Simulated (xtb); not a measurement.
xtb input (GFN1-xTB):

```bash
xtb mol.xyz --gfn 1 --sp --chrg 0 --uhf 0
```
mol.xyz:
```
10

C      0.59753466     1.74308735     0.00415876
C      0.59953286     0.40913995     0.00070042
C     -0.59953286    -0.40913995    -0.00070042
C     -0.59753466    -1.74308735    -0.00415876
H      1.51677473     2.31296276     0.00508382
H     -0.32918900     2.30525528     0.00617206
H      1.54641423    -0.12382865    -0.00124931
H     -1.54641423     0.12382865     0.00124931
H      0.32918900    -2.30525528    -0.00617206
H     -1.51677473    -2.31296276    -0.00508382
```

Output:

```
-----------------------------------------------------------
     |                   =====================                   |
     |                           x T B                           |
     |                   =====================                   |
     |                         S. Grimme                         |
     |          Mulliken Center for Theoretical Chemistry        |
     |                    University of Bonn                     |
      -----------------------------------------------------------

   xtb is free software: you can redistribute it and/or modify it under
   the terms of the GNU Lesser General Public License as published by
   the Free Software Foundation, either version 3 of the License, or
   (at your option) any later version.

   xtb is distributed in the hope that it will be useful,
   but WITHOUT ANY WARRANTY; without even the implied warranty of
   MERCHANTABILITY or FITNESS FOR A PARTICULAR PURPOSE.  See the
   GNU Lesser General Public License for more details.

   Cite this work as:
   * C. Bannwarth, E. Caldeweyher, S. Ehlert, A. Hansen, P. Pracht,
     J. Seibert, S. Spicher, S. Grimme, WIREs Comput. Mol. Sci., 2020, 11,
     e01493. DOI: 10.1002/wcms.1493

   for GFN2-xTB:
   * C. Bannwarth, S. Ehlert and S. Grimme., J. Chem. Theory Comput., 2019,
     15, 1652-1671. DOI: 10.1021/acs.jctc.8b01176
   for GFN1-xTB:
   * S. Grimme, C. Bannwarth, P. Shushkov, J. Chem. Theory Comput., 2017,
     13, 1989-2009. DOI: 10.1021/acs.jctc.7b00118
   for GFN0-xTB:
   * P. Pracht, E. Caldeweyher, S. Ehlert, S. Grimme, ChemRxiv, 2019, preprint.
     DOI: 10.26434/chemrxiv.8326202.v1
   for GFN-FF:
   * S. Spicher and S. Grimme, Angew. Chem. Int. Ed., 2020, 59, 15665-15673.
     DOI: 10.1002/anie.202004239

   for ALPB and GBSA implicit solvation:
   * S. Ehlert, M. Stahn, S. Spicher, S. Grimme, J. Chem. Theory Comput.,
     2021, 17, 4250-4261. DOI: 10.1021/acs.jctc.1c00471

   for ddCOSMO and CPCM-X implicit solvation:
   * M. Stahn, S. Ehlert, S. Grimme, J. Phys. Chem. A,
     2023, XX, XXXX-XXXX. DOI: 10.1021/acs.jpca.3c04382

   for DFT-D4:
   * E. Caldeweyher, C. Bannwarth and S. Grimme, J. Chem. Phys., 2017,
     147, 034112. DOI: 10.1063/1.4993215
   * E. Caldeweyher, S. Ehlert, A. Hansen, H. Neugebauer, S. Spicher,
     C. Bannwarth and S. Grimme, J. Chem. Phys., 2019, 150, 154122.
     DOI: 10.1063/1.5090222
   * E. Caldeweyher, J.-M. Mewes, S. Ehlert and S. Grimme, Phys. Chem. Chem. Phys.
     2020, 22, 8499-8512. DOI: 10.1039/D0CP00502A

   for sTDA-xTB:
   * S. Grimme and C. Bannwarth, J. Chem. Phys., 2016, 145, 054103.
     DOI: 10.1063/1.4959605

   in the mass-spec context:
   * V. Asgeirsson, C. Bauer and S. Grimme, Chem. Sci., 2017, 8, 4879.
[...]

 SCC (total)                   0 d,  0 h,  0 min,  0.012 sec
 SCC setup                      ...        0 min,  0.000 sec (  1.401%)
 Dispersion                     ...        0 min,  0.000 sec (  0.730%)
 classical contributions        ...        0 min,  0.000 sec (  0.366%)
 integral evaluation            ...        0 min,  0.003 sec ( 25.926%)
 iterations                     ...        0 min,  0.003 sec ( 22.764%)
 molecular gradient             ...        0 min,  0.006 sec ( 45.998%)
 printout                       ...        0 min,  0.000 sec (  2.607%)

         :::::::::::::::::::::::::::::::::::::::::::::::::::::
         ::                     SUMMARY                     ::
         :::::::::::::::::::::::::::::::::::::::::::::::::::::
         :: total energy             -11.627247731302 Eh    ::
         :: gradient norm              0.008055808694 Eh/a0 ::
         :: HOMO-LUMO gap              3.729152595838 eV    ::
         ::.................................................::
         :: SCC energy               -11.841865992165 Eh    ::
         :: -> electrostatic           0.000355263895 Eh    ::
         :: repulsion energy           0.217326040393 Eh    ::
         :: dispersion energy         -0.002707779529 Eh    ::
         :: halogen bond corr.         0.000000000000 Eh    ::
         :: add. restraining           0.000000000000 Eh    ::
         :: total charge               0.000000000000 e     ::
         :::::::::::::::::::::::::::::::::::::::::::::::::::::

           -------------------------------------------------
          |                Property Printout                |
           -------------------------------------------------

    * Orbital Energies and Occupations

         #    Occupation            Energy/Eh            Energy/eV
      -------------------------------------------------------------
         1        2.0000           -0.6534407             -17.7810
         2        2.0000           -0.6411530             -17.4467
         3        2.0000           -0.6046376             -16.4530
         4        2.0000           -0.5946268             -16.1806
         5        2.0000           -0.5516849             -15.0121
         6        2.0000           -0.5478269             -14.9071
         7        2.0000           -0.5011905             -13.6381
         8        2.0000           -0.4992808             -13.5861
         9        2.0000           -0.4839277             -13.1683
        10        2.0000           -0.4725143             -12.8578
        11        2.0000           -0.4216331             -11.4732 (HOMO)
        12                         -0.2845893              -7.7441 (LUMO)
        13                         -0.1826663              -4.9706
        14                         -0.1183389              -3.2202
        15                         -0.1043056              -2.8383
        16                         -0.1041255              -2.8334
        17                         -0.0755967              -2.0571
        18                         -0.0628513              -1.7103
Note: The following floating-point exceptions are signalling: IEEE_DENORMAL
normal termination of xtb
        19                         -0.0422760              -1.1504
        20                          0.1481485               4.0313
        21                          0.2458545               6.6900
        22                          0.2544834               6.9248
       ...                                ...                  ...
        28                          0.6379859              17.3605
      -------------------------------------------------------------
                  HL-Gap            0.1370438 Eh            3.7292 eV
             Fermi-level           -0.3531112 Eh           -9.6086 eV

  Mulliken/CM5 charges         n(s)   n(p)   n(d)
     1C    -0.07166 -0.17389   1.050  3.022  0.000
     2C    -0.01955 -0.07966   1.062  2.958  0.000
     3C    -0.01955 -0.07966   1.062  2.958  0.000
     4C    -0.07166 -0.17389   1.050  3.022  0.000
     5H     0.03302  0.08575   0.967  0.000  0.000
     6H     0.03113  0.08432   0.969  0.000  0.000
     7H     0.02705  0.08348   0.973  0.000  0.000
     8H     0.02705  0.08348   0.973  0.000  0.000
     9H     0.03113  0.08432   0.969  0.000  0.000
    10H     0.03302  0.08575   0.967  0.000  0.000

Wiberg/Mayer (AO) data.
largest (>0.10) Wiberg bond orders for each atom

 ---------------------------------------------------------------------------
     #   Z sym  total        # sym  WBO       # sym  WBO       # sym  WBO
 ---------------------------------------------------------------------------
     1   6 C    3.997 --     2 C    1.889     5 H    0.981     6 H    0.980
                             4 C    0.143
     2   6 C    3.995 --     1 C    1.889     3 C    1.117     7 H    0.971
     3   6 C    3.995 --     4 C    1.889     2 C    1.117     8 H    0.971
     4   6 C    3.997 --     3 C    1.889    10 H    0.981     9 H    0.980
                             1 C    0.143
     5   1 H    1.006 --     1 C    0.981
     6   1 H    1.004 --     1 C    0.980
     7   1 H    1.002 --     2 C    0.971
     8   1 H    1.002 --     3 C    0.971
     9   1 H    1.004 --     4 C    0.980
    10   1 H    1.006 --     4 C    0.981
 ---------------------------------------------------------------------------

Topologies differ in total number of bonds
Writing topology from bond orders to xtbtopo.mol

 dipole moment from electron density (au)
     X       Y       Z
  -0.0000  -0.0000   0.0000  total (Debye):    0.000

           -------------------------------------------------
          | TOTAL ENERGY              -11.627247731302 Eh   |
          | GRADIENT NORM               0.008055808694 Eh/α |
          | HOMO-LUMO GAP               3.729152595838 eV   |
           -------------------------------------------------

------------------------------------------------------------------------
------------------------------------------------------------------------
 total:
 SCF:
```
